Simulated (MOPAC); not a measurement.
Input for MOPAC: PM3 on C2H6O (SMILES CCO), a point of a torsion scan.

```
PM3 1SCF PRECISE CHARGE=0 THREADS=1
C2H6O

C     -0.95085415 1     0.27834843 1     0.04993424 1
C      0.41507206 1    -0.35766978 1    -0.19723353 1
O      1.46913901 1     0.48914788 1     0.21903548 1
H     -1.73531267 1    -0.35979304 1    -0.34722773 1
H     -0.99532562 1     1.24652113 1    -0.44064164 1
H     -1.11872422 1     0.42279477 1     1.11535129 1
H      0.47490083 1    -1.33459134 1     0.29452888 1
H      0.55113817 1    -0.50902709 1    -1.27379545 1
H      1.78952115 1     0.21199232 1     1.08120142 1
```

Program output:

```
*******************************************************************************
 **                                                                           **
 **                              MOPAC v23.2.5                                **
 **                                                                           **
 *******************************************************************************
 ** MOPAC's Digital Object Identifier: https://doi.org/10.5281/zenodo.6511958 **
 **                                                                           **
 ** Please cite the open-source release paper for use of this MOPAC version:  **
 ** J. E. Moussa and J. J. P. Stewart (2026)                                  **
 ** MOPAC: An open-source semiempirical molecular orbital program             **
 ** J. Open Source Softw., 11(119), 8025, https://doi.org/10.21105/joss.08025 **
 *******************************************************************************

                              PM3 CALCULATION RESULTS

 *******************************************************************************
 *  PM3        - The PM3 Hamiltonian to be used
 *
 *
 *
 *                 CHARGE ON SYSTEM = 0
 *
 *
 *
 *  PRECISE    - TIGHTER CRITERIA TO BE USED
 *  1SCF       - DO 1 SCF AND THEN STOP
 *  THREADS=1  - MULTI-THREADING NOT USED
 *  T=         - A TIME OF 172800.0 SECONDS REQUESTED
 *  DUMP=N     - RESTART FILE WRITTEN EVERY 7200.0 SECONDS REQUESTED
 *******************************************************************************
PM3 1SCF PRECISE CHARGE=0 THREADS=1
 C2H6O

   ATOM   CHEMICAL          X               Y               Z
  NUMBER   SYMBOL      (ANGSTROMS)     (ANGSTROMS)     (ANGSTROMS)

     1       C         -0.95085415  *   0.27834843  *   0.04993424  *
     2       C          0.41507206  *  -0.35766978  *  -0.19723353  *
     3       O          1.46913901  *   0.48914788  *   0.21903548  *
     4       H         -1.73531267  *  -0.35979304  *  -0.34722773  *
     5       H         -0.99532562  *   1.24652113  *  -0.44064164  *
     6       H         -1.11872422  *   0.42279477  *   1.11535129  *
     7       H          0.47490083  *  -1.33459134  *   0.29452888  *
     8       H          0.55113817  *  -0.50902709  *  -1.27379545  *
     9       H          1.78952115  *   0.21199232  *   1.08120142  *



          CARTESIAN COORDINATES

    NO.       ATOM           X           Y           Z

     1         C         -0.9509      0.2783      0.0499
     2         C          0.4151     -0.3577     -0.1972
     3         O          1.4691      0.4891      0.2190
     4         H         -1.7353     -0.3598     -0.3472
     5         H         -0.9953      1.2465     -0.4406
     6         H         -1.1187      0.4228      1.1154
     7         H          0.4749     -1.3346      0.2945
     8         H          0.5511     -0.5090     -1.2738
     9         H          1.7895      0.2120      1.0812

  H: (PM3): J. J. P. STEWART, J. COMP. CHEM. 10, 209 (1989).
  C: (PM3): J. J. P. STEWART, J. COMP. CHEM. 10, 209 (1989).
  O: (PM3): J. J. P. STEWART, J. COMP. CHEM. 10, 209 (1989).

           Empirical Formula: C2 H6 O  =     9 atoms



      MOLECULAR POINT GROUP   :   C1


      RHF CALCULATION, NO. OF DOUBLY OCCUPIED LEVELS = 10


 -------------------------------------------------------------------------------
 PM3 1SCF PRECISE CHARGE=0 THREADS=1
 C2H6O



     1SCF WAS SPECIFIED, SO BFGS WAS NOT USED
     SCF FIELD WAS ACHIEVED


                              PM3 CALCULATION
                                                       MOPAC v23.2.5 Linux




          FINAL HEAT OF FORMATION =        -56.71762 KCAL/MOL =    -237.30653 KJ/MOL


          COSMO AREA              =         87.58 SQUARE ANGSTROMS
          COSMO VOLUME            =         69.28 CUBIC ANGSTROMS

          IONIZATION POTENTIAL    =         11.271509 EV
          HOMO LUMO ENERGIES (EV) =        -11.272  3.304
          NO. OF FILLED LEVELS    =         10
          MOLECULAR WEIGHT        =         46.0688         POINT GROUP:  C1

          MOLECULAR DIMENSIONS (Angstroms)

            Atom       Atom       Distance
            H     9    H     4     3.84601
            H     8    H     6     3.01831
            H     7    H     5     2.67574


          SCF CALCULATIONS        =          1





   ATOM   CHEMICAL          X               Y               Z
  NUMBER   SYMBOL      (ANGSTROMS)     (ANGSTROMS)     (ANGSTROMS)

     1       C         -0.95085415  *   0.27834843  *   0.04993424  *
     2       C          0.41507206  *  -0.35766978  *  -0.19723353  *
     3       O          1.46913901  *   0.48914788  *   0.21903548  *
     4       H         -1.73531267  *  -0.35979304  *  -0.34722773  *
     5       H         -0.99532562  *   1.24652113  *  -0.44064164  *
     6       H         -1.11872422  *   0.42279477  *   1.11535129  *
     7       H          0.47490083  *  -1.33459134  *   0.29452888  *
     8       H          0.55113817  *  -0.50902709  *  -1.27379545  *
     9       H          1.78952115  *   0.21199232  *   1.08120142  *

                             CARTESIAN COORDINATES

   1    C       -0.950854150     0.278348430     0.049934240
   2    C        0.415072060    -0.357669780    -0.197233530
   3    O        1.469139010     0.489147880     0.219035480
   4    H       -1.735312670    -0.359793040    -0.347227730
   5    H       -0.995325620     1.246521130    -0.440641640
   6    H       -1.118724220     0.422794770     1.115351290
   7    H        0.474900830    -1.334591340     0.294528880
   8    H        0.551138170    -0.509027090    -1.273795450
   9    H        1.789521150     0.211992320     1.081201420


           Empirical Formula: C2 H6 O  =     9 atoms



      MOLECULAR POINT GROUP   :   C1


                  EIGENVALUES
 -38.44296 -31.21288 -22.50998 -18.05744 -16.17779 -14.87213 -14.03697 -13.10974
 -11.84287 -11.27151   3.30436   3.62850   3.96457   4.08123   4.53133   4.58231
   4.80796   5.71503


              NET ATOMIC CHARGES AND DIPOLE CONTRIBUTIONS

  ATOM NO.   TYPE          CHARGE      No. of ELECS.   s-Pop       p-Pop
    1          C          -0.144965        4.1450     1.14354     3.00143
    2          C           0.072620        3.9274     1.14821     2.77917
    3          O          -0.315137        6.3151     1.81105     4.50409
    4          H           0.044928        0.9551     0.95507
    5          H           0.052464        0.9475     0.94754
    6          H           0.039945        0.9601     0.96006
    7          H           0.019559        0.9804     0.98044
    8          H           0.046153        0.9538     0.95385
    9          H           0.184433        0.8156     0.81557
 DIPOLE           X         Y         Z       TOTAL
 POINT-CHG.    -0.505    -0.792     0.296     0.985
 HYBRID        -0.072    -0.376     0.508     0.636
 SUM           -0.576    -1.167     0.804     1.530


          ATOMIC ORBITAL ELECTRON POPULATIONS

     Atom    s        px        py        pz
    1  C   1.14354   0.97360   1.01475   1.01307
    2  C   1.14821   0.87885   0.91629   0.98404
    3  O   1.81105   1.51562   1.58301   1.40546
    4  H   0.95507
    5  H   0.94754
    6  H   0.96006
    7  H   0.98044
    8  H   0.95385
    9  H   0.81557

 **********************
 *                    *
 * JOB ENDED NORMALLY *
 *                    *
 **********************




 == MOPAC DONE ==
```

The run finished.

Cost: about 0.020 core-seconds (a rough figure).
